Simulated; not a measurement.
**C7H8O: up Jacob's ladder to CCSD(T)**

How much do the methods differ for C7H8O? The plan is to run it at one geometry with functionals of several rungs and with coupled cluster. The yardstick is the atomisation energy at the CCSD(T) limit.

The runs use an electronic-structure code, Gaussian basis; functionals in def2-TZVPP, the program's frozen cores in correlated methods.

Levels to be run: LDA (SPW92), PBE-D4, revPBE-D4, BLYP-D4, r2SCAN-D4, B97M-V, PBE0-D4, B3LYP-D4, r2SCANh-D4, r2SCAN0-D4, HSE06-D4, BHLYP-D4, CAM-B3LYP-D4, LC-ωPBE, ωB97X-V, ωB97M-V, B2PLYP, PBE-QIDH; CCSD(T)/def2-SVP; CCSD(T)/def2-TZVPP; MP2/def2-QZVPP; extrapolation to the limit; RPA on PBE.

### 1 The relaxed structure

An earlier PBE0-D4 in a triple-zeta def2 set relaxation fixed the geometry.

SMILES `Cc1ccccc1O`, 16 atoms, charge 0, spin multiplicity 1.

Atoms are counted from 1 here; the program's logs count them from 0.

Bond lengths: C1–C2 1.495 Å, C1–H9 1.093 Å, C1–H10 1.091 Å, C1–H11 1.093 Å, C2–C3 1.388 Å, C2–C7 1.397 Å, C3–C4 1.388 Å, C3–H12 1.085 Å, C4–C5 1.384 Å, C4–H13 1.083 Å, C5–C6 1.387 Å, C5–H14 1.084 Å, C6–C7 1.387 Å, C6–H15 1.087 Å, C7–O8 1.359 Å, O8–H16 0.961 Å. Angles: C2–C1–H9 111.2°, C2–C1–H10 110.8°, C2–C1–H11 111.2°, H9–C1–H10 108.5°, H9–C1–H11 106.5°, H10–C1–H11 108.5°, C1–C2–C3 122.3°, C1–C2–C7 120.0°, C3–C2–C7 117.7°, C2–C3–C4 122.0°, C2–C3–H12 118.4°, C4–C3–H12 119.6°, C3–C4–C5 119.4°, C3–C4–H13 120.2°, C5–C4–H13 120.4°, C4–C5–C6 119.9°, C4–C5–H14 120.5°, C6–C5–H14 119.6° and more.

Coordinates:

```
C     1.0969   -1.8742    0.3922
C     0.4791   -0.5568    0.0508
C     1.1487    0.4070   -0.6895
C     0.5676    1.6284   -1.0023
C    -0.7178    1.9003   -0.5668
C    -1.4109    0.9553    0.1744
C    -0.8172   -0.2608    0.4798
O    -1.4584   -1.2166    1.2034
H     1.1482   -2.0182    1.4748
H     2.1062   -1.9449   -0.0146
H     0.5043   -2.7033   -0.0038
H     2.1565    0.1894   -1.0288
H     1.1172    2.3602   -1.5818
H    -1.1887    2.8481   -0.8006
H    -2.4204    1.1620    0.5190
H    -2.3343   -0.8985    1.4379
```

### 2 LDA

This LDA is Slater exchange with PW92 correlation.

Contents of in.yaml:

```yaml
crystal:
  periodic: [false, false, false]
  atoms:
    - {symbol: C, position_ang: [1.096852, -1.874173, 0.392231]}
    - {symbol: C, position_ang: [0.479096, -0.556823, 0.050820]}
    - {symbol: C, position_ang: [1.148737, 0.406972, -0.689497]}
    - {symbol: C, position_ang: [0.567619, 1.628384, -1.002307]}
    - {symbol: C, position_ang: [-0.717830, 1.900299, -0.566758]}
    - {symbol: C, position_ang: [-1.410909, 0.955254, 0.174359]}
    - {symbol: C, position_ang: [-0.817192, -0.260847, 0.479760]}
    - {symbol: O, position_ang: [-1.458355, -1.216607, 1.203371]}
    - {symbol: H, position_ang: [1.148229, -2.018195, 1.474812]}
    - {symbol: H, position_ang: [2.106189, -1.944903, -0.014627]}
    - {symbol: H, position_ang: [0.504291, -2.703279, -0.003793]}
    - {symbol: H, position_ang: [2.156453, 0.189351, -1.028824]}
    - {symbol: H, position_ang: [1.117186, 2.360190, -1.581807]}
    - {symbol: H, position_ang: [-1.188664, 2.848097, -0.800568]}
    - {symbol: H, position_ang: [-2.420408, 1.161999, 0.519008]}
    - {symbol: H, position_ang: [-2.334293, -0.898521, 1.437924]}
basis:
  gaussian: {orbitals: def2-TZVPP}
hamiltonian: {xc: lda}
output: {orbitals: {seedname: orbitals}}
```

Launch:

```console
dft run in.yaml --threads 2 --pin off --events-out ev --progress --plain --max-ram 32768MiB --backend cuda --devices 0, --max-vram 18GiB
```

After this run come: PBE-D4 (GGA); revPBE-D4 (GGA); BLYP-D4 (GGA); r2SCAN-D4 (meta-GGA); B97M-V (meta-GGA); B3LYP-D4 (hybrid); r2SCANh-D4 (hybrid); r2SCAN0-D4 (hybrid); HSE06-D4 (hybrid); BHLYP-D4 (hybrid); CAM-B3LYP-D4 (range-separated); LC-ωPBE (range-separated); ωB97X-V (range-separated); ωB97M-V (range-separated); B2PLYP (double hybrid); PBE-QIDH (double hybrid); CCSD(T) in def2-SVP; CCSD(T) in def2-TZVPP; MP2 in def2-QZVPP; RPA on PBE orbitals.

Q: Predict the results of all the runs planned. Wanted: atomisation energy, CCSD(T)/CBS; farthest beyond LDA; mean size of error, GGA; mean size of error, meta-GGA; mean size of error, hybrid; mean size of error, range-separated; mean size of error, double hybrid; gap, smallest and largest; T1 diagnostic.

The runs gave:

| quantity | value |
| --- | --- |
| atomisation energy, CCSD(T)/CBS | 76.524 eV |
| functionals within 0.383 eV (0.5 %) | B3LYP-D4, r2SCANh-D4, LC-ωPBE, ωB97X-V, B2PLYP |
| farthest beyond LDA | PBE-D4 (+2.965 eV) |
| mean size of error, GGA | 1.440 eV |
| mean size of error, meta-GGA | 0.657 eV |
| mean size of error, hybrid | 1.007 eV |
| mean size of error, range-separated | 0.378 eV |
| mean size of error, double hybrid | 0.432 eV |
| gap, smallest and largest | 4.33 eV (LDA (SPW92)), 10.83 eV (LC-ωPBE) |
| T1 diagnostic | 0.0109 |
| triples share of the correlation energy | 4.7 % |

LDA overbinds by 12.409 eV (16 %). PBE-D4 is off by +2.965 eV. Double hybrids carry the basis error of their MP2 part in triple zeta, and no dispersion term here, so their miss is partly the set-up's. By mean error the best rung here is range-separated (0.378 eV) and the worst beyond LDA is GGA (1.440 eV). The gap between the best rungs is small, so their order is not settled. Misses under about 0.383 eV are within the doubt on the reference itself, which lacks core-valence correlation, relativity and higher excitations. Hartree-Fock recovers 74 % of the binding; the rest is correlation. CCSD(T) in def2-SVP is off by -2.770 eV, more than most functionals: a good method in a small basis is no reference. The gap grows from 4.3 to 10.8 eV across the functionals, mostly with the share of exact exchange. Against the measured enthalpy of formation, CCSD(T)/CBS is off by +0.279 eV and PBE-D4 by -2.686 eV. Left out at every level are anharmonicity, which would lower the calculated values a little, and the spin-orbit lowering of the C, O atoms, which would raise them a little; core-valence correlation, missing in the reference, would lower it. The restricted reference is unstable towards a spin-broken one.

**Sources of the measured values.**

CRC Handbook of Chemistry and Physics reports, for the gas of C7H8O at 298.15 K: enthalpy of formation -128.6 kJ/mol.

Time and hardware: 23 of the runs behind this (inputs of 16 atoms) took 6 s to 2.7 min of wall time each (median 10 s), on one NVIDIA H100 GPU, with 2 threads of AMD EPYC 7R13. Of these: PBE-D4/def2-TZVPP single point, 7 s; LC-wPBE/def2-TZVPP single point, 8 s; BLYP-D4/def2-TZVPP single point, 10 s; B97M-V/def2-TZVPP single point, 12 s; r2SCAN0-D4/def2-TZVPP single point, 17 s; PBE0-D4/def2-TZVP vibrational analysis, 2.7 min. This isn't a like-for-like benchmark. The hosts and some GPUs were shared with other jobs. The program was a development build.
